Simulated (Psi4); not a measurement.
# TPSSh/cc-pVTZ run of NClO (nitrosyl chloride)

Wanted: energy and gradient of NClO (nitrosyl chloride). Input form: a QCSchema input.

The results are computed with Psi4 1.11.

8 further runs of the same task are left out: 8 that didn't finish.

**What was measured.**

From NIST CCCBDB, for the gas: dipole moment 1.9 D.

The runs below are set against these values where they give the same quantity.

## (1) The molecule

NClO: 3 atoms, total charge 0, spin state singlet. As SMILES, `O=NCl`. Geometry: relaxed at PBE0-D4/def2-TZVP.

Bond lengths: O1–N2 1.127 Å, N2–Cl3 1.944 Å. Angles: O1–N2–Cl3 113.9°.

## (2) Energy and gradient at TPSSh/cc-pVTZ

The input, clno.json:

```json
{
  "schema_name": "qcschema_input",
  "schema_version": 1,
  "molecule": {
    "schema_name": "qcschema_molecule",
    "schema_version": 2,
    "symbols": ["O", "N", "Cl"],
    "geometry": [1.8898773, -0.63935104, 0.97109246, 0.09836024, -1.1329853, -0.06772778, -1.98823755, 1.77237413, -0.90336468],
    "molecular_charge": 0,
    "molecular_multiplicity": 1,
    "fix_symmetry": "c1"
  },
  "driver": "gradient",
  "model": {
    "method": "tpssh",
    "basis": "cc-pVTZ"
  },
  "keywords": {
    "puream": true,
    "e_convergence": 1e-09,
    "d_convergence": 1e-08,
    "scf_type": "pk",
    "dft_radial_points": 99,
    "dft_spherical_points": 590
  }
}
```

Run with:

```console
$ psi4 --qcschema clno.json -n 1 --memory 2200MB
```

stdout:

```text
[...]
  Running in c1 symmetry.
[...]
  Nuclear repulsion =   86.249462504847045
[...]
  Multiplicity = 1
[...]
  Nalpha       = 16
  Nbeta        = 16
[...]
    Number of basis functions: 94
[...]
   @RKS iter   1:  -590.13788222757307   -2.63013e-01   3.76616e-03 ADIIS/DIIS
[...]
   @RKS iter  11:  -590.18119144887419   -1.94404e-11   8.00941e-09 DIIS
[...]
    Orbital Energies [Eh]
    ---------------------
    Doubly Occupied:
       1A   -101.398374     2A    -19.223261     3A    -14.472206
       4A     -9.377616     5A     -7.125503     6A     -7.119004
       7A     -7.116817     8A     -1.283646     9A     -0.810182
      10A     -0.683889    11A     -0.548810    12A     -0.547632
      13A     -0.520429    14A     -0.310319    15A     -0.301755
      16A     -0.288092
[...]
  @RKS Final Energy:  -590.18119144887419
   => Energetics <=
    Nuclear Repulsion Energy =             86.2494625048470454
    One-Electron Energy =                -983.7470691600877899
    Two-Electron Energy =                 346.7092217165607622
    DFT Exchange-Correlation Energy =     -39.3928065101943474
    Empirical Dispersion Energy =           0.0000000000000000
    VV10 Nonlocal Energy =                  0.0000000000000000
    Total Energy =                       -590.1811914488741877
[...]
 Multipole Moments:
 ------------------------------------------------------------------------------------
     Multipole            Electronic (a.u.)      Nuclear  (a.u.)        Total (a.u.)
 ------------------------------------------------------------------------------------
 L = 1.  Multiply by 2.5417464519 to convert [e a0] to [Debye]
 Dipole X            :         -0.1991636            0.7519124            0.5527488
 Dipole Y            :          0.1490029           -0.5940577           -0.4450548
 Dipole Z            :          0.0000000           -0.0000000            0.0000000
 Magnitude           :                                                    0.7096513
[...]
  -Total Gradient:
     Atom            X                  Y                   Z
    ------   -----------------  -----------------  -----------------
       1       -0.022288357159    -0.003831057461     0.000000000000
       2        0.014859672566     0.012143990407     0.000000000000
       3        0.007427625434    -0.008313519339     0.000000000000
[...]
```

The result, in JSON:

```text
{
 "driver": "gradient",
 "model": {
  "method": "tpssh",
  "basis": "cc-pVTZ"
 },
 "success": true,
 "return_result": [-0.02228835715864208, -0.003831057460553483, 1.6021713115977502e-14, 0.014859672565545878, 0.012143990406568356, 2.6135510146477403e-14, 0.007427625434225725, -0.008313519338896777, 1.0433874831909654e-13],
 "properties": {
  "calcinfo_nbasis": 94,
  "calcinfo_nmo": 94,
  "calcinfo_nalpha": 16,
  "calcinfo_nbeta": 16,
  "calcinfo_natom": 3,
  "nuclear_repulsion_energy": 86.24946250484705,
  "return_energy": -590.1811914488742,
  "return_gradient": [-0.02228835715864208, -0.003831057460553483, 1.6021713115977502e-14, 0.014859672565545878, 0.012143990406568356, 2.6135510146477403e-14, 0.007427625434225725, -0.008313519338896777, 1.0433874831909654e-13],
  "scf_one_electron_energy": -983.7470691600878,
  "scf_two_electron_energy": 346.70922171656076,
  "scf_xc_energy": -39.39280651019435,
  "scf_dipole_moment": [0.5527487694969593, -0.445054761875153, 9.005630829505453e-16],
  "scf_total_energy": -590.1811914488742,
  "scf_total_gradient": [-0.02228835715864208, -0.003831057460553483, 1.6021713115977502e-14, 0.014859672565545878, 0.012143990406568356, 2.6135510146477403e-14, 0.007427625434225725, -0.008313519338896777, 1.0433874831909654e-13],
  "scf_iterations": 11
 }
}
```

Wall time 84 s (1 thread of Intel Xeon at 2.50GHz (Skylake/Cascade Lake), shared host); peak memory 1.1 GiB.

## (3) Summary of results

At TPSSh/cc-pVTZ:

| quantity | value |
| --- | --- |
| total energy | -590.18119 Eh |
| dipole moment | 1.80 D |
| HOMO energy | -7.84 eV |
| LUMO energy | -4.18 eV |
| HOMO–LUMO gap | 3.66 eV |
| largest force on an atom | 1.163 eV/Å |

In words: The largest force is 1.16 eV/Å: the shape isn't a stationary point for this species at this level. The measured dipole moment is 1.90 D (NIST CCCBDB); the computed value is 0.10 D (5 %) too low.
